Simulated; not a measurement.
**B2Cl (quartet): one geometry, many settings at a displaced geometry (v2)**

What do other methods and options give for B2Cl (quartet) at this geometry, and how long do they take?

Method: the settings change from run to run; program: unnamed code, Gaussian basis.

32 further runs of the same task are left out: 7 for a known fault of the program, 14 that didn't finish, 11 set aside as unsound or not needed.

## Step 1: What is computed

The geometry is a PBE0/def2-TZVP stationary point (not a proven minimum) with its atoms shifted at random (size 0.100 Å).

3 atoms, charge 0, spin multiplicity 4.

Atoms are counted from 1 here; the program's logs count them from 0.

Bond lengths: B1–B2 1.537 Å, B2–Cl3 1.677 Å. Angles: B1–B2–Cl3 171.1°.

## Step 2: CASCI(3,7)/6-31G

in.yaml

```yaml
crystal:
  periodic: [false, false, false]
  atoms:
    - {symbol: B, position_ang: [0.084376, 0.005225, -1.577002]}
    - {symbol: B, position_ang: [-0.080498, 0.013599, -0.049009]}
    - {symbol: Cl, position_ang: [-0.003878, -0.018825, 1.626011]}
basis:
  gaussian: {orbitals: 6-31G}
magnetization: {spin_polarized: false, initial_magnetization: 3}
correlation: {active_space: {window: {electrons: 3, orbitals: 7}, fixed_orbitals: true}}
scf: {lower_state_search: off}
output: {forces: true}
```

Command:

```bash
$ dft run in.yaml --threads 1 --pin off --events-out ev --progress --plain --max-ram 2393MiB
```

Log:

```text
Functional definition: HF
  name "HF"
  cite "Fock, Z. Phys. 61, 126 (1930) doi:10.1007/BF01340294"
  parent pbe
  exchange = exact_x
  correlation = 0
these checks for a lower state are left out or cut short: starts, cluster_reference, orbital_swaps, neighbouring_geometries, increment
392 factors; integrals over basis functions are off by at most 1.4e-4 eV
mean field evaluation 1: about -13840.6688 eV, gradient 1.2e1 eV
mean field evaluation 2: about -13840.8201 eV, gradient 1.2e1 eV
mean field evaluation 4: about -13842.3558 eV, gradient 2.2e0 eV
mean field evaluation 8: about -13842.4129 eV, gradient 3.5e-1 eV
mean field evaluation 16: about -13842.4143 eV, gradient 2.3e-6 eV
mean field -13842.41425799 eV, -508.6993412559 hartree, gradient 2.3e-6 eV, S^2 3.750000; 0 other end points of the search recorded, 0 dependent functions left out
reference -13842.41425799 eV, -508.6993412559 hartree; 15, 12 occupied and 16, 19 virtual orbitals, 392 factors
state -13842.62471390 eV, -508.7070753678 hartree
the calculation of the forces begins
Total energy: -13842.62471390 eV, -508.7070753678 hartree
Atom 0 at     0.084376     0.005225    -1.577002 Å, force    -0.250221     0.033951     0.543229 eV/Å
Atom 1 at    -0.080498     0.013599    -0.049009 Å, force     0.326262    -0.020420    -2.701938 eV/Å
Atom 2 at    -0.003878    -0.018825     1.626011 Å, force    -0.076041    -0.013531     2.158709 eV/Å
Dipole moment:    -0.024070     0.004445    -0.046310 e Å
Checks for a lower state left out: starts, cluster_reference, orbital_swaps, neighbouring_geometries, increment
```

Wall time 1.2 s (1 thread of AMD EPYC, shared host).

From the report: 20 determinants; active occupations 1.00, 0.99, 0.99, 0.01, 0.01, 0.00, 0.00.

## Step 3: HF/cc-pVDZ

in.yaml

```yaml
crystal:
  periodic: [false, false, false]
  atoms:
    - {symbol: B, position_ang: [0.084376, 0.005225, -1.577002]}
    - {symbol: B, position_ang: [-0.080498, 0.013599, -0.049009]}
    - {symbol: Cl, position_ang: [-0.003878, -0.018825, 1.626011]}
basis:
  gaussian: {orbitals: cc-pVDZ}
magnetization: {spin_polarized: true, initial_magnetization: 3}
hamiltonian: {xc: hf}
output: {forces: true, orbitals: {seedname: orbitals}}
```

The command is unchanged.

Log, cut to the lines that bear on the results:

```text
Functional definition: HF
  name "HF"
  cite "Fock, Z. Phys. 61, 126 (1930) doi:10.1007/BF01340294"
  parent pbe
[...]
460 factors; integrals over basis functions are off by at most 1.2e-3 eV
[...]
mean field -13844.35113185 eV, -508.7705200572 hartree, gradient 2.1e-5 eV, S^2 3.754281; 0 other end points of the search recorded, 0 dependent functions left out
[...]
reference -13844.35113185 eV, -508.7705200572 hartree; 15, 12 occupied and 31, 34 virtual orbitals, 460 factors
Total energy: -13844.35113185 eV, -508.7705200572 hartree
Atom 0 at     0.084376     0.005225    -1.577002 Å, force    -0.302023     0.040028     0.735304 eV/Å
Atom 1 at    -0.080498     0.013599    -0.049009 Å, force     0.458490    -0.053117    -1.755561 eV/Å
Atom 2 at    -0.003878    -0.018825     1.626011 Å, force    -0.156467     0.013089     1.020257 eV/Å
Dipole moment:    -0.020544     0.001003     0.193761 e Å
```

It took 1.5 s on 1 thread of AMD EPYC, shared host.

From the report: ⟨S²⟩ of the determinant 3.754 (pure quartet: 3.75).

## Step 4: NEVPT2(3,4)/def2-SVP

in.yaml

```yaml
crystal:
  periodic: [false, false, false]
  atoms:
    - {symbol: B, position_ang: [0.084376, 0.005225, -1.577002]}
    - {symbol: B, position_ang: [-0.080498, 0.013599, -0.049009]}
    - {symbol: Cl, position_ang: [-0.003878, -0.018825, 1.626011]}
basis:
  gaussian: {orbitals: def2-SVP, fitting: {mean_field: def2-universal-jkfit}}
magnetization: {spin_polarized: false, initial_magnetization: 3}
correlation: {method: sc_nevpt2, electrons: outside_noble_gas, active_space: {window: {electrons: 3, orbitals: 4}}}
```

Same command.

Log:

```text
Functional definition: HF
  name "HF"
  cite "Fock, Z. Phys. 61, 126 (1930) doi:10.1007/BF01340294"
  parent pbe
  exchange = exact_x
  correlation = 0
278 factors; integrals over basis functions are off by at most 3.1e-2 eV
mean field evaluation 1: about -13837.5504 eV, gradient 1.1e1 eV
mean field evaluation 2: about -13838.8183 eV, gradient 4.1e0 eV
mean field evaluation 4: about -13839.0335 eV, gradient 5.3e-1 eV
mean field evaluation 8: about -13839.0396 eV, gradient 2.8e-6 eV
mean field -13839.03963044 eV, -508.5753259806 hartree, gradient 2.8e-6 eV, S^2 3.750000; 0 other end points of the search recorded, 0 dependent functions left out
reference -13839.03963044 eV, -508.5753259806 hartree; 15, 12 occupied and 31, 34 virtual orbitals, 278 factors
state -13839.03963044 eV, -508.5753259806 hartree
state -13839.03963044 eV, -508.5753259806 hartree; corrected -13845.38808272 eV, -508.8086272990 hartree
WARN: 1 active orbitals are nearly empty or full. The corrections depend on them more than the energy does, and are more stable in an active space without them
Total energy: -13845.38808272 eV, -508.8086272990 hartree
```

Run time: 3.3 s. Hardware: 1 thread of AMD EPYC, shared host.

From the report: 3 determinants; active occupations 1.00, 1.00, 1.00, 0.00. The report marks this result as in doubt.

## Step 5: CCSD(T) on ROHF/cc-pVDZ

in.yaml

```yaml
crystal:
  periodic: [false, false, false]
  atoms:
    - {symbol: B, position_ang: [0.084376, 0.005225, -1.577002]}
    - {symbol: B, position_ang: [-0.080498, 0.013599, -0.049009]}
    - {symbol: Cl, position_ang: [-0.003878, -0.018825, 1.626011]}
basis:
  gaussian: {orbitals: cc-pVDZ, fitting: {mean_field: def2-universal-jkfit}}
magnetization: {spin_polarized: false, initial_magnetization: 3}
correlation: {method: ccsd_t, electrons: all}
scf: {lower_state_search: off}
```

Same command.

Log, cut to the lines that bear on the results:

```text
Functional definition: HF
  name "HF"
  cite "Fock, Z. Phys. 61, 126 (1930) doi:10.1007/BF01340294"
  parent pbe
[...]
278 factors; integrals over basis functions are off by at most 3.8e-2 eV
[...]
mean field -13844.31146680 eV, -508.7690623937 hartree, gradient 2.9e-6 eV, S^2 3.750000; 0 other end points of the search recorded, 0 dependent functions left out
reference -13844.31146680 eV, -508.7690623937 hartree; 15, 12 occupied and 31, 34 virtual orbitals, 278 factors
second order -6.62991476 eV of doubles, -0.02311223 eV of singles
cycle   1  -7.14502580 eV  change   -4.9e-1 eV  update   7.0e-2
[...]
cycle  10  -7.39506248 eV  change    9.5e-6 eV  update   1.4e-5
perturbative correction -0.24083028 eV, -0.0088503497 hartree
Total energy: -13851.94735956 eV, -509.0496762768 hartree
Checks for a lower state left out: stability, starts, cluster_reference, orbital_swaps, neighbouring_geometries, increment
```

Wall time 5.5 s (1 thread of AMD EPYC, shared host).

From the report: correlation -7.6359 eV; T1 0.014; largest double amplitude 0.08.

## Step 6: CISD/def2-mTZVP

Edit in.yaml of step 5 so:

```diff
@@ -7,5 +7,5 @@
 basis:
-  gaussian: {orbitals: cc-pVDZ, fitting: {mean_field: def2-universal-jkfit}}
+  gaussian: {orbitals: def2-mTZVP}
 magnetization: {spin_polarized: false, initial_magnetization: 3}
-correlation: {method: ccsd_t, electrons: all}
+correlation: {active_space: {ras: {orbitals: [5, 3, 45], electrons: 13, max_holes: 2, max_particles: 2}, fixed_orbitals: true}}
 scf: {lower_state_search: off}
```

The command is unchanged.

Log:

```text
Functional definition: HF
  name "HF"
  cite "Fock, Z. Phys. 61, 126 (1930) doi:10.1007/BF01340294"
  parent pbe
  exchange = exact_x
  correlation = 0
these checks for a lower state are left out or cut short: stability, starts, cluster_reference, orbital_swaps, neighbouring_geometries, increment
537 factors; integrals over basis functions are off by at most 1.2e-3 eV
mean field evaluation 1: about -13842.8893 eV, gradient 1.1e1 eV
mean field evaluation 2: about -13842.9075 eV, gradient 1.1e1 eV
mean field evaluation 4: about -13844.4951 eV, gradient 1.9e0 eV
mean field evaluation 8: about -13844.5337 eV, gradient 1.5e-1 eV
mean field -13844.53405711 eV, -508.7772424366 hartree, gradient 6.5e-6 eV, S^2 3.750000; 0 other end points of the search recorded, 0 dependent functions left out
reference -13844.53405711 eV, -508.7772424366 hartree; 15, 12 occupied and 45, 48 virtual orbitals, 537 factors
state -13851.24480609 eV, -509.0238579129 hartree
Total energy: -13851.24480609 eV, -509.0238579129 hartree
Checks for a lower state left out: stability, starts, cluster_reference, orbital_swaps, neighbouring_geometries, increment
```

Wall time 78 s (1 thread of AMD EPYC, shared host).

From the report: 338,165 determinants.

## Step 7: All runs side by side

Where basis and cores are those of an earlier UCCSDT(Q)/cc-pVDZ run (-13851.7542 eV), and the state is the same kind, the miss against it is given. † marks a result that the program doubts.

```tsv
level	correlated	functions	energy (eV)	from UCCSDT(Q) (meV)	time
CASCI(3,7)/6-31G		31	-13842.6247		1.2 s
HF/cc-pVDZ		46	-13844.3511	7403.1	1.5 s
NEVPT2(3,4)/def2-SVP †	outside noble gas	46	-13845.3881		3.3 s
CCSD(T) on ROHF/cc-pVDZ	all	46	-13851.9474		5.5 s
CISD/def2-mTZVP	valence	60	-13851.2448		78 s
```

## Step 8: Outcome

```
quantity                    value
    runs                        5
quickest  CASCI(3,7)/6-31G, 1.2 s
 slowest    CISD/def2-mTZVP, 78 s
```

What this shows: Total energies in different bases, with other cores or another treatment of relativity can't be set against each other. CISD/def2-mTZVP took 63 times as long as CASCI(3,7)/6-31G; the jobs differ in more than the method. Hartree-Fock, CASSCF and CASCI lack dynamic correlation by design.
